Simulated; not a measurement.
## Data sheet: Si2Mo (DFT)

Si2Mo:
```
CELL_PARAMETERS angstrom
     -1.58718     1.58718     3.88898
      1.58718    -1.58718     3.88898
      1.58718     1.58718    -3.88898
ATOMIC_POSITIONS crystal
  Si 0.66478 0.66478 0.00000
  Si 0.33522 0.33522 0.00000
  Mo 0.00000 0.00000 0.00000
```

Space group I4/mmm (No. 139), MoSi2 or CaC2 type; conventional cell a = 3.1744 Å, b = 3.1744 Å, c = 7.7780 Å, α = 90.00°, β = 90.00°, γ = 90.00°.

Method: DFT-LDA with PAW potentials. The cell and atoms are relaxed at this level. Other levels are named where they apply.

Cell and energy:

- Volume per atom = 13.06 Å³
- Density = 6.45 g/cm³
- Formation energy from the elements (no fitted shifts) = -57 kJ/mol-atom

Electronic structure:

* **Electronic character**: metallic (no gap)
* **Density of states at the Fermi level**: 0.08 states/eV per atom (mean over ±0.08 eV)

Mechanics:

- Bulk modulus (Birch–Murnaghan fit) = 225 GPa
- Pressure derivative B′ = 4.4

Phonons:

* **Highest zone-centre frequency**: 439 cm⁻¹
* **Zone-centre stability**: no imaginary mode at Γ

Measured values beside these (the calculation is for a static lattice, so differences also hold thermal and zero-point effects unless the basis says static lattice):

| quantity | measured | LDA | basis and source |
|---|---|---|---|
| a (Å) | 3.205 | 3.174 | temperature not stated; as given in Orest Pavlosiuk, Przemysław Wojciech Swatek, Jian-Ping Wang et al., Physical review. B. (2022), arXiv:2202.05362 |
| c (Å) | 7.845 | 7.778 | temperature not stated; as given in Orest Pavlosiuk, Przemysław Wojciech Swatek, Jian-Ping Wang et al., Physical review. B. (2022), arXiv:2202.05362 |
| ΔH_f (eV/atom) | -0.50 | -0.59 | room temperature; 298 K; as given in Amanda Wang, Ryan Kingsbury, Matthew McDermott et al., Scientific Reports (2021), doi:10.1038/s41598-021-94550-5 |

The cell was relaxed with LDA under the symmetry of its start. The run is not spin-polarised. As this level gives no gap, phonon frequencies hold no LO–TO term and depend on the k-mesh and smearing (Fermi–Dirac, 0.1 eV here). The references are the lowest solids computed at this level, not always the standard phases. Scalar-relativistic: spin–orbit coupling is off unless named, which matters more the heavier the elements.

Potentials: the earlier of the program's two PAW sets. The files were generated under PBE; for other functionals the program regenerates the frozen cores, and for LDA and PBEsol the local potential too.
